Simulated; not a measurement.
# CH3FO2: one molecule under many settings

Aim: run CH3FO2 under a spread of inputs, and see what each costs and gives.

Computed with an electronic-structure code, Gaussian basis. Level: the settings change from run to run.

## 1. The geometry

The geometry comes from an earlier relaxation with PBE0-D4 in a triple-zeta def2 set; it is a stationary point, not always the lowest conformer.

SMILES `OC(O)F`, 7 atoms, charge 0, spin multiplicity 1.

Atoms are counted from 1 here; the program's logs count them from 0.

Bond lengths: O1–C2 1.380 Å, O1–H5 0.962 Å, C2–O3 1.368 Å, C2–F4 1.359 Å, C2–H6 1.095 Å, O3–H7 0.966 Å. Angles: C2–O1–H5 107.9°, O1–C2–O3 113.2°, O1–C2–F4 104.6°, O1–C2–H6 113.3°, O3–C2–F4 110.7°, O3–C2–H6 106.9°, F4–C2–H6 108.2°, C2–O3–H7 107.6°.

Coordinates:

```
O    -0.64504    0.10432   -1.00230
C    -0.22857   -0.08807    0.29973
O     1.10926    0.13570    0.47578
F    -0.53759   -1.38374    0.56995
H    -0.46433    1.01937   -1.23760
H    -0.75515    0.54627    1.02039
H     1.58263   -0.40195   -0.17175
```

## 2. CCSD(T)/STO-3G

Set apart from the defaults: a grid of angular degree 23.

File in.yaml:

```yaml
crystal:
  periodic: [false, false, false]
  atoms:
    - {symbol: O, position_ang: [-0.645041, 0.104321, -1.002297]}
    - {symbol: C, position_ang: [-0.228573, -0.088073, 0.299733]}
    - {symbol: O, position_ang: [1.109261, 0.135702, 0.475783]}
    - {symbol: F, position_ang: [-0.537593, -1.383742, 0.569945]}
    - {symbol: H, position_ang: [-0.464330, 1.019366, -1.237604]}
    - {symbol: H, position_ang: [-0.755152, 0.546275, 1.020388]}
    - {symbol: H, position_ang: [1.582629, -0.401951, -0.171748]}
basis:
  gaussian: {orbitals: STO-3G, final_grid: {core_spheres: 8, valence_spheres: 7, degree: 23}}
hamiltonian: {xc: {name: HF}}
correlation: {method: ccsd_t}
```

Run with:

```bash
$ dft run in.yaml --threads 2 --pin off --events-out ev --progress --plain --max-ram 4352MiB
```

The program printed:

```text
Functional definition: HF
  name "HF"
  cite "Fock, Z. Phys. 61, 126 (1930) doi:10.1007/BF01340294"
  parent pbe
  exchange = exact_x
  correlation = 0
338 factors; integrals over basis functions are off by at most 3.1e-5 eV
mean field evaluation 1: about -7746.9697 eV, gradient 3.4e1 eV
mean field evaluation 2: about -7747.1831 eV, gradient 3.5e1 eV
mean field evaluation 4: about -7751.1497 eV, gradient 1.7e0 eV
mean field evaluation 8: about -7751.1610 eV, gradient 3.6e-4 eV
mean field evaluation 16: about -7751.1601 eV, gradient 4.5e-1 eV
mean field -7751.16102510 eV, -284.8499137469 hartree, gradient 1.9e-6 eV, S^2 0.000000; 0 other end points of the search recorded, 0 dependent functions left out
4 core orbitals not correlated: weight in the atoms' cores, before any rotation towards them, 1.000 or more for the frozen orbitals, at most 0.000 for the correlated occupied ones
reference -7751.16102510 eV, -284.8499137469 hartree; 13, 13 occupied and 6, 6 virtual orbitals, 338 factors
second order -3.57004657 eV of doubles, -0.00000000 eV of singles
cycle   1  -4.23526658 eV  change   -6.7e-1 eV  update   6.7e-2
cycle   2  -4.54060409 eV  change   -3.1e-1 eV  update   2.2e-2
cycle   3  -4.58020490 eV  change   -4.0e-2 eV  update   6.6e-3
cycle   4  -4.58185135 eV  change   -1.6e-3 eV  update   1.7e-3
cycle   5  -4.58163091 eV  change    2.2e-4 eV  update   4.4e-4
cycle   6  -4.58165702 eV  change   -2.6e-5 eV  update   1.4e-4
cycle   7  -4.58163415 eV  change    2.3e-5 eV  update   3.5e-5
cycle   8  -4.58162148 eV  change    1.3e-5 eV  update   1.3e-5
perturbative correction -0.08433849 eV, -0.0030993822 hartree
Total energy: -7755.82698507 eV, -285.0213846130 hartree
```

Run time: 0.2 s. Hardware: 2 threads of Arm Neoverse V1, shared host.

T1 0.008.

## 3. PBE/cc-pVTZ-DK

This run has multiplicity 3.

in.yaml, as its differences from that of step 2:

```diff
@@ -11,4 +11,4 @@
 basis:
-  gaussian: {orbitals: STO-3G, final_grid: {core_spheres: 8, valence_spheres: 7, degree: 23}}
-hamiltonian: {xc: {name: HF}}
-correlation: {method: ccsd_t}
+  gaussian: {orbitals: cc-pVTZ-DK}
+magnetization: {spin_polarized: true, initial_magnetization: 2}
+hamiltonian: {xc: {name: PBE}}
```

Same command.

The program printed:

```text
Functional definition: PBE
  name "PBE"
  cite "Perdew, Burke & Ernzerhof, Phys. Rev. Lett. 77, 3865 (1996) doi:10.1103/PhysRevLett.77.3865"
  parent pbe
  parameter kappa = 0.804
  parameter beta = 0.06672455060314922
  exchange = pbe_x(kappa = kappa, mu = beta*pi^2/3)
  correlation = pbe_c(beta = beta)
825 factors; their error is unknown
mean field evaluation 1: about -7881.8730 eV, gradient 4.7e1 eV
mean field evaluation 2: about -7844.6840 eV, gradient 1.1e2 eV
mean field evaluation 4: about -7879.1498 eV, gradient 4.8e1 eV
mean field evaluation 8: about -7890.1152 eV, gradient 1.2e0 eV
mean field evaluation 16: about -7890.0847 eV, gradient 1.4e-2 eV
mean field evaluation 32: about -7885.9931 eV, gradient 2.2e1 eV
mean field -7890.08470495 eV, -289.9552648156 hartree, gradient 2.9e-5 eV, S^2 2.002784; 6 other end points of the search recorded, 0 dependent functions left out
reference -7890.08474052 eV, -289.9552661226 hartree; 18, 16 occupied and 144, 146 virtual orbitals, 825 factors
Total energy: -7890.08474052 eV, -289.9552661226 hartree
Relativity: scalar
```

Wall time 7 s (2 threads of Arm Neoverse V1, shared host).

⟨S²⟩ 2.003.

## 4. wB97M-V/aug-cc-pVDZ

This run has atoms shaken by 0.03 Å, high accuracy.

File in.yaml:

```yaml
crystal:
  periodic: [false, false, false]
  atoms:
    - {symbol: O, position_ang: [-0.667095, 0.137700, -0.997067]}
    - {symbol: C, position_ang: [-0.250043, -0.065712, 0.306681]}
    - {symbol: O, position_ang: [1.101007, 0.149945, 0.498889]}
    - {symbol: F, position_ang: [-0.532026, -1.363100, 0.562952]}
    - {symbol: H, position_ang: [-0.489692, 0.977221, -1.216553]}
    - {symbol: H, position_ang: [-0.778062, 0.535533, 1.021069]}
    - {symbol: H, position_ang: [1.580103, -0.398609, -0.173101]}
basis:
  gaussian: {orbitals: aug-cc-pVDZ}
hamiltonian: {xc: {name: wB97M-V}}
accuracy: high
output: {forces: true}
```

Same command.

The program printed:

```text
Functional definition: wB97M-V
  name "wB97M-V"
  cite "Mardirossian & Head-Gordon, J. Chem. Phys. 144, 214110 (2016) doi:10.1063/1.4952647"
  cite "Becke, J. Chem. Phys. 107, 8554 (1997) doi:10.1063/1.475007"
  cite "Vydrov & Van Voorhis, J. Chem. Phys. 133, 244103 (2010) doi:10.1063/1.3521275"
  # Of w^i u^j: cxij and so on, Table III.
  parameter omega = 0.3/bohr
  parameter cx = 0.15
  parameter cx01 = 1.007
  parameter cx10 = 0.259
  parameter css00 = 0.443
  parameter css04 = -1.437
  parameter css10 = -4.535
  parameter css20 = -3.390
  parameter css43 = 4.278
  parameter cos00 = 1.000
  parameter cos10 = 1.358
  parameter cos20 = 2.924
  parameter cos21 = -8.812
  parameter cos60 = -1.390
  parameter cos61 = 9.142
  parameter b = 6.0
  parameter c = 0.01
  gx(w, u) = 1 - cx + cx01*u + cx10*w
  gss(w, u) = css00 + css04*u^4 + css10*w + css20*w^2 + css43*w^4*u^3
  gos(w, u) = cos00 + cos10*w + (cos20 + cos21*u)*w^2 + (cos60 + cos61*u)*w^6
  exchange = spin_sum(e_x_unif_sr(omega)*gx(b97_w, b97_u_x)) + cx*exact_x_sr(omega) + exact_x_lr(omega)
  correlation = spin_sum(e_c_pw_mod_same_spin*gss(b97_w, b97_u_same))
      + integral(e_c_pw_mod_opposite_spin*gos(b97_w_opposite, b97_u_opposite)) + vv10(b, c)
2426 factors; integrals over basis functions are off by at most 3.0e-9 eV
438 factors; integrals over basis functions are off by at most 2.1e-9 eV
mean field evaluation 1: about -7890.7511 eV, gradient 5.4e1 eV
mean field evaluation 2: about -7891.1735 eV, gradient 5.4e1 eV
mean field evaluation 4: about -7895.6201 eV, gradient 1.1e0 eV
mean field evaluation 8: about -7895.7079 eV, gradient 1.3e-1 eV
mean field evaluation 16: about -7895.7079 eV, gradient 2.0e-5 eV
mean field -7895.70789826 eV, -290.1619133581 hartree, gradient 9.5e-8 eV, S^2 0.000000; 0 other end points of the search recorded, 0 dependent functions left out
the calculation of the forces begins
reference -7895.70790475 eV, -290.1619135966 hartree; 17, 17 occupied and 102, 102 virtual orbitals, 2426 factors
Total energy: -7895.70790475 eV, -290.1619135966 hartree
Atom 0 at    -0.667095     0.137700    -0.997067 Å, force    -1.009403    -4.994164     1.203809 eV/Å
Atom 1 at    -0.250043    -0.065712     0.306681 Å, force     0.751663    -0.083888    -0.372650 eV/Å
Atom 2 at     1.101007     0.149945     0.498889 Å, force     0.466304    -0.352823    -0.843607 eV/Å
Atom 3 at    -0.532026    -1.363100     0.562952 Å, force    -0.341198    -0.908793     0.124410 eV/Å
Atom 4 at    -0.489692     0.977221    -1.216553 Å, force     1.050747     5.148414    -1.425658 eV/Å
Atom 5 at    -0.778062     0.535533     1.021069 Å, force    -0.397470     0.610925     0.587540 eV/Å
Atom 6 at     1.580103    -0.398609    -0.173101 Å, force    -0.520643     0.580330     0.726156 eV/Å
Dipole moment:     0.114285     0.368722    -0.153421 e Å
```

Wall time 45 s (2 threads of Arm Neoverse V1, shared host); peak memory 0.73 GiB.

Largest force 5.445 eV/Å, dipole 2.00 D.

## 5. SVWN5/ANO-RCC-VTZP

Options: atoms shaken by 0.03 Å, high accuracy.

File in.yaml:

```yaml
crystal:
  periodic: [false, false, false]
  atoms:
    - {symbol: O, position_ang: [-0.647990, 0.109339, -1.029528]}
    - {symbol: C, position_ang: [-0.272317, -0.123312, 0.342224]}
    - {symbol: O, position_ang: [1.117705, 0.176176, 0.479088]}
    - {symbol: F, position_ang: [-0.522029, -1.373159, 0.610741]}
    - {symbol: H, position_ang: [-0.501097, 1.039696, -1.242379]}
    - {symbol: H, position_ang: [-0.712611, 0.558824, 1.058939]}
    - {symbol: H, position_ang: [1.616208, -0.379036, -0.108107]}
basis:
  gaussian: {orbitals: ANO-RCC-VTZP}
hamiltonian: {xc: {name: SVWN5}}
accuracy: high
output: {forces: true}
```

Launched as before.

The program printed:

```text
Functional definition: SVWN5
  name "SVWN5"
  cite "Dirac, Proc. Camb. Phil. Soc. 26, 376 (1930) doi:10.1017/S0305004100016108"
  cite "Slater, Phys. Rev. 81, 385 (1951) doi:10.1103/PhysRev.81.385"
  cite "Vosko, Wilk & Nusair, Can. J. Phys. 58, 1200 (1980) doi:10.1139/p80-159"
  exchange = slater_x
  correlation = vwn5_c
3187 factors; integrals over basis functions are off by at most 3.1e-9 eV
mean field evaluation 1: about -7842.4055 eV, gradient 7.1e1 eV
mean field evaluation 2: about -7814.3688 eV, gradient 1.4e2 eV
mean field evaluation 4: about -7850.1061 eV, gradient 1.0e1 eV
mean field evaluation 8: about -7850.2487 eV, gradient 1.4e-1 eV
mean field evaluation 16: about -7850.2487 eV, gradient 6.5e-6 eV
mean field -7850.24868462 eV, -288.4913180700 hartree, gradient 7.1e-8 eV, S^2 0.000000; 0 other end points of the search recorded, 0 dependent functions left out
the calculation of the forces begins
reference -7850.24869165 eV, -288.4913183283 hartree; 17, 17 occupied and 145, 145 virtual orbitals, 3187 factors
Total energy: -7850.24869165 eV, -288.4913183283 hartree
Relativity: scalar
Atom 0 at    -0.647990     0.109339    -1.029528 Å, force    -0.183655    -1.136614     1.756748 eV/Å
Atom 1 at    -0.272317    -0.123312     0.342224 Å, force     2.606743     2.032403    -2.358173 eV/Å
Atom 2 at     1.117705     0.176176     0.479088 Å, force    -1.964173     0.419526     1.091906 eV/Å
Atom 3 at    -0.522029    -1.373159     0.610741 Å, force    -0.428617    -1.081954     0.008676 eV/Å
Atom 4 at    -0.501097     1.039696    -1.242379 Å, force     0.151902     0.353239     0.137369 eV/Å
Atom 5 at    -0.712611     0.558824     1.058939 Å, force    -0.752754     0.287566     0.339770 eV/Å
Atom 6 at     1.616208    -0.379036    -0.108107 Å, force     0.570554    -0.874166    -0.976295 eV/Å
Dipole moment:     0.063482     0.288096    -0.084216 e Å
```

It took 1.8 min on 2 threads of Arm Neoverse V1, shared host; peak memory 0.75 GiB.

Largest force 4.060 eV/Å, dipole 1.47 D.

## 6. r2SCAN0/def2-SVPD

Options: high accuracy.

File in.yaml:

```yaml
crystal:
  periodic: [false, false, false]
  atoms:
    - {symbol: O, position_ang: [-0.645041, 0.104321, -1.002297]}
    - {symbol: C, position_ang: [-0.228573, -0.088073, 0.299733]}
    - {symbol: O, position_ang: [1.109261, 0.135702, 0.475783]}
    - {symbol: F, position_ang: [-0.537593, -1.383742, 0.569945]}
    - {symbol: H, position_ang: [-0.464330, 1.019366, -1.237604]}
    - {symbol: H, position_ang: [-0.755152, 0.546275, 1.020388]}
    - {symbol: H, position_ang: [1.582629, -0.401951, -0.171748]}
basis:
  gaussian: {orbitals: def2-SVPD}
hamiltonian: {xc: {name: r2SCAN0}}
accuracy: high
output: {forces: true}
```

Launched as before.

The program printed:

```text
Functional definition: r2SCAN0
  name "r2SCAN0"
  cite "Bursch, Neugebauer, Ehlert & Grimme, J. Chem. Phys. 156, 134105 (2022) doi:10.1063/5.0086040"
  cite "Furness, Kaplan, Ning, Perdew & Sun, J. Phys. Chem. Lett. 11, 8208 (2020) doi:10.1021/acs.jpclett.0c02405"
  cite "Furness, Kaplan, Ning, Perdew & Sun, J. Phys. Chem. Lett. 11, 9248 (2020) doi:10.1021/acs.jpclett.0c03077"
  parent r2scan
  parameter a = 0.25
  parameter k0 = 0.174
  parameter k1 = 0.065
  parameter a1 = 4.9479
  exchange = (1 - a)*r2scan_x(k0 = k0, k1 = k1, a1 = a1) + a*exact_x
  correlation = r2scan_c
2284 factors; integrals over basis functions are off by at most 3.3e-9 eV
mean field evaluation 1: about -7881.7922 eV, gradient 5.4e1 eV
mean field evaluation 2: about -7879.2169 eV, gradient 6.6e1 eV
mean field evaluation 4: about -7886.4776 eV, gradient 1.7e0 eV
mean field evaluation 8: about -7886.6459 eV, gradient 2.2e-1 eV
mean field evaluation 16: about -7886.6460 eV, gradient 1.9e-5 eV
mean field -7886.64596947 eV, -289.8288936173 hartree, gradient 5.7e-8 eV, S^2 0.000000; 0 other end points of the search recorded, 0 dependent functions left out
the calculation of the forces begins
reference -7886.64597018 eV, -289.8288936435 hartree; 17, 17 occupied and 96, 96 virtual orbitals, 2284 factors
Total energy: -7886.64597018 eV, -289.8288936435 hartree
Atom 0 at    -0.645041     0.104321    -1.002297 Å, force     0.189627     0.209422     0.261011 eV/Å
Atom 1 at    -0.228573    -0.088073     0.299733 Å, force     0.099933    -0.072381    -0.137714 eV/Å
Atom 2 at     1.109261     0.135702     0.475783 Å, force    -0.209136    -0.235328    -0.267259 eV/Å
Atom 3 at    -0.537593    -1.383742     0.569945 Å, force     0.077761     0.150948    -0.022048 eV/Å
Atom 4 at    -0.464330     1.019366    -1.237604 Å, force    -0.058469    -0.189691    -0.009390 eV/Å
Atom 5 at    -0.755152     0.546275     1.020388 Å, force    -0.052082     0.016307     0.020684 eV/Å
Atom 6 at     1.582629    -0.401951    -0.171748 Å, force    -0.047633     0.120722     0.154715 eV/Å
Dipole moment:     0.137112     0.402244    -0.167229 e Å
```

Run time: 10 s. Hardware: 2 threads of Arm Neoverse V1, shared host; peak memory 0.45 GiB.

Largest force 0.413 eV/Å, dipole 2.19 D.

[end of part 1 of 2]
